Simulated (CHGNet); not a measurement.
Rock-salt NiO

Method: the machine-learned potential CHGNet-r²SCAN (trained on r²SCAN data).

Cell: relaxed at this level.

For rock-salt NiO, the equilibrium volume per atom comes out as 9.16 Å³/atom. The lattice parameter a (pseudo-cubic) is 4.185 Å.

Measured, for comparison: equilibrium volume per atom 9.07 Å³/atom, lattice constant a 4.170 Å (5 K, zero-point motion not removed, pseudo-cubic cell; as tabulated in Yang et al. (2022), arXiv:2205.02972). Computed (rounded) less measured: equilibrium volume per atom +1.0 %, lattice constant a +0.4 %.

A machine-learned potential is trained on density-functional data: it inherits that level's misses and adds fitting errors of its own.
